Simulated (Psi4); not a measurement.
**M06-2X/cc-pVTZ run of ClF (chlorine monofluoride)**

Aim: the vertical singlet–triplet gap of ClF (chlorine monofluoride) at M06-2X/cc-pVTZ, from 2 runs. 

The results are computed with Psi4 1.11.

1 further run of the same task is left out (it didn't finish).

**What was measured.**

NIST CCCBDB quotes, for the gas: dipole moment 0.88 D.

The runs below are set against these values where they give the same quantity.

## (1) The system as given

ClF has 2 atoms, charge 0, and is taken as a singlet. SMILES: `FCl`. Geometry: relaxed at PBE0-D4/def2-TZVP.

Bond lengths: F1–Cl2 1.620 Å.

## (2) A single-point energy at M06-2X/cc-pVTZ

job.dat reads:

```
memory 2.2 GB

molecule molecule1 {
  F      0.000000     0.000000     0.031290
  Cl     0.000000     0.000000     1.650960
  symmetry c1
  no_reorient
  no_com
}

set basis cc-pVTZ
set puream true
set e_convergence 1e-09
set d_convergence 1e-08
set scf_type pk
set dft_radial_points 99
set dft_spherical_points 590

e_tot, wfn = energy("m06-2x", return_wfn=True)
oeprop(wfn, "QUADRUPOLE", "DIPOLE", "MULLIKEN_CHARGES")
print_variables()
```

Launch:

```sh
$ psi4 job.dat job.out -n 1
```

job.out (excerpt; [...] marks lines left out):

```text
[...]
  Running in c1 symmetry.
[...]
  Nuclear repulsion =   49.988030421326570
[...]
  Multiplicity = 1
[...]
  Nalpha       = 13
  Nbeta        = 13
[...]
    Number of basis functions: 64
[...]
   @RKS iter   1:  -559.95030115888471   -1.89472e-01   3.80234e-03 DIIS/ADIIS
[...]
   @RKS iter  10:  -559.96728660643998   -1.81899e-12   2.88384e-09 DIIS
[...]
    Orbital Energies [Eh]
    ---------------------
    Doubly Occupied:
       1A   -102.761174     2A    -25.297025     3A     -9.893528
       4A     -7.618976     5A     -7.607806     6A     -7.607806
       7A     -1.391534     8A     -0.936066     9A     -0.610864
      10A     -0.592626    11A     -0.592626    12A     -0.402121
      13A     -0.402121
[...]
  @RKS Final Energy:  -559.96728660643998
   => Energetics <=
    Nuclear Repulsion Energy =             49.9880304213265703
    One-Electron Energy =                -873.5744089749763361
    Two-Electron Energy =                 281.9626571043824015
    DFT Exchange-Correlation Energy =     -18.3435651571726019
    Empirical Dispersion Energy =           0.0000000000000000
    VV10 Nonlocal Energy =                  0.0000000000000000
    Total Energy =                       -559.9672866064399841
[...]
 Multipole Moments:
 ------------------------------------------------------------------------------------
     Multipole            Electronic (a.u.)      Nuclear  (a.u.)        Total (a.u.)
 ------------------------------------------------------------------------------------
 L = 1.  Multiply by 2.5417464519 to convert [e a0] to [Debye]
 Dipole X            :          0.0000000            0.0000000            0.0000000
 Dipole Y            :          0.0000000            0.0000000            0.0000000
 Dipole Z            :        -53.1764019           53.5698239            0.3934220
 Magnitude           :                                                    0.3934220
 L = 2.  Multiply by 1.3450342976 to convert [e a0^2] to [Debye ang]
 Quadrupole XX       :        -12.8807739            0.0000000          -12.8807739
 Quadrupole XY       :          0.0000000            0.0000000            0.0000000
[...]
  Mulliken Charges: (a.u.)
   Center  Symbol    Alpha    Beta     Spin     Total
       1     F     4.60458  4.60458  0.00000 -0.20915
       2    CL     8.39542  8.39542  0.00000  0.20915
   Total alpha = 13.00000, Total beta = 13.00000, Total charge =  0.00000
  Variable Map:
  ----------------------------------------------------------------------------
  "CURRENT ENERGY"              =>    -559.967286606440
  "CURRENT REFERENCE ENERGY"    =>    -559.967286606440
  "DD SOLVATION ENERGY"         =>       0.000000000000
  "DFT FUNCTIONAL TOTAL ENERGY" =>    -559.967286606440
[...]
```

It took 13 s on 1 thread of Intel Xeon at 2.50GHz (Skylake/Cascade Lake), shared host; peak memory 0.91 GiB.

## (3) The triplet: energy and gradient at UM06-2X/cc-pVTZ

clf.json reads:

```json
{
 "schema_name": "qcschema_input",
 "schema_version": 1,
 "molecule": {
  "schema_name": "qcschema_molecule",
  "schema_version": 2,
  "symbols": ["F", "Cl"],
  "geometry": [0.0, 0.0, 0.05912953, 0.0, 0.0, 3.11986224],
  "molecular_charge": 0,
  "molecular_multiplicity": 3,
  "fix_symmetry": "c1"
 },
 "driver": "gradient",
 "model": {
  "method": "m06-2x",
  "basis": "cc-pVTZ"
 },
 "keywords": {
  "reference": "uks",
  "puream": true,
  "e_convergence": 1e-09,
  "d_convergence": 1e-08,
  "scf_type": "pk",
  "dft_radial_points": 99,
  "dft_spherical_points": 590,
  "maxiter": 100,
  "scf_properties": ["QUADRUPOLE", "MAYER_INDICES", "DIPOLE"]
 }
}
```

Launch:

```sh
$ psi4 --qcschema clf.json -n 1 --memory 2200MB
```

stdout (excerpt; [...] marks lines left out):

```text
[...]
  Running in c1 symmetry.
[...]
  Nuclear repulsion =   49.988030480453162
[...]
  Multiplicity = 3
[...]
  Nalpha       = 14
  Nbeta        = 12
[...]
    Number of basis functions: 64
[...]
   @UKS iter   1:  -559.80797762545706   -4.71485e-02   4.68052e-03 DIIS/ADIIS
[...]
   @UKS iter  12:  -559.83815270474599   -4.82032e-11   8.54710e-09 DIIS
[...]
   @S^2 Observed:                2.006970718E+00
[...]
  @UKS Final Energy:  -559.83815270474599
   => Energetics <=
    Nuclear Repulsion Energy =             49.9880304804531619
    One-Electron Energy =                -873.5232969997969121
    Two-Electron Energy =                 282.0429514666396358
    DFT Exchange-Correlation Energy =     -18.3458376520418689
    Empirical Dispersion Energy =           0.0000000000000000
    VV10 Nonlocal Energy =                  0.0000000000000000
    Total Energy =                       -559.8381527047458803
[...]
 Multipole Moments:
 ------------------------------------------------------------------------------------
     Multipole            Electronic (a.u.)      Nuclear  (a.u.)        Total (a.u.)
 ------------------------------------------------------------------------------------
 L = 1.  Multiply by 2.5417464519 to convert [e a0] to [Debye]
 Dipole X            :          0.0000000            0.0000000            0.0000000
 Dipole Y            :          0.0000000            0.0000000            0.0000000
 Dipole Z            :         -0.0612439            0.4680760            0.4068321
 Magnitude           :                                                    0.4068321
 L = 2.  Multiply by 1.3450342976 to convert [e a0^2] to [Debye ang]
 Quadrupole XX       :        -11.7779692            0.0000000          -11.7779692
 Quadrupole XY       :          0.0114462            0.0000000            0.0114462
[...]
  -Total Gradient:
     Atom            X                  Y                   Z
    ------   -----------------  -----------------  -----------------
       1       -0.000000000000     0.000000000000     0.151504070338
       2        0.000000000000     0.000000000000    -0.151456533422
[...]
```

The result, in JSON:

```text
{
 "driver": "gradient",
 "model": {
  "method": "m06-2x",
  "basis": "cc-pVTZ"
 },
 "success": true,
 "return_result": [-1.414598911525147e-13, 1.862477896088787e-14, 0.151504070337629, 2.252798879108216e-14, 3.6121219676484245e-14, -0.15145653342208062],
 "properties": {
  "calcinfo_nbasis": 64,
  "calcinfo_nmo": 64,
  "calcinfo_nalpha": 14,
  "calcinfo_nbeta": 12,
  "calcinfo_natom": 2,
  "nuclear_repulsion_energy": 49.98803048045316,
  "return_energy": -559.838152704746,
  "return_gradient": [-1.414598911525147e-13, 1.862477896088787e-14, 0.151504070337629, 2.252798879108216e-14, 3.6121219676484245e-14, -0.15145653342208062],
  "scf_one_electron_energy": -873.5232969997969,
  "scf_two_electron_energy": 282.04295146663964,
  "scf_xc_energy": -18.34583765204187,
  "scf_dipole_moment": [4.734110016917482e-15, 3.0277158428877928e-15, 0.4068320587226164],
  "scf_total_energy": -559.838152704746,
  "scf_total_gradient": [-1.414598911525147e-13, 1.862477896088787e-14, 0.151504070337629, 2.252798879108216e-14, 3.6121219676484245e-14, -0.15145653342208062],
  "scf_iterations": 12
 }
}
```

It took 26 s on 1 thread of Intel Xeon at 2.50GHz (Skylake/Cascade Lake), shared host; peak memory 0.91 GiB.

## (4) Outcome

At M06-2X/cc-pVTZ:

| quantity | value |
| --- | --- |
| singlet: total energy | -559.96729 Eh |
| singlet: dipole moment | 1.00 D |
| singlet: HOMO energy | -10.94 eV |
| singlet: LUMO energy | -1.49 eV |
| singlet: HOMO–LUMO gap | 9.45 eV |
| triplet: total energy | -559.83815 Eh |
| triplet: dipole moment | 1.03 D |
| triplet: HOMO energy (highest over α and β) | -7.59 eV |
| triplet: LUMO energy (lowest over α and β) | -5.04 eV |
| triplet: ⟨S²⟩ | 2.007 |
| triplet: largest force on an atom | 7.791 eV/Å |
| vertical energy of the triplet above the singlet | 3.514 eV |

What this shows: At this shape the triplet lies 3.51 eV (81 kcal/mol) above the singlet. At M06-2X/cc-pVTZ: Experiment gives 0.88 D for the dipole moment (NIST CCCBDB), so the computed value is 0.12 D (14 %) too high.
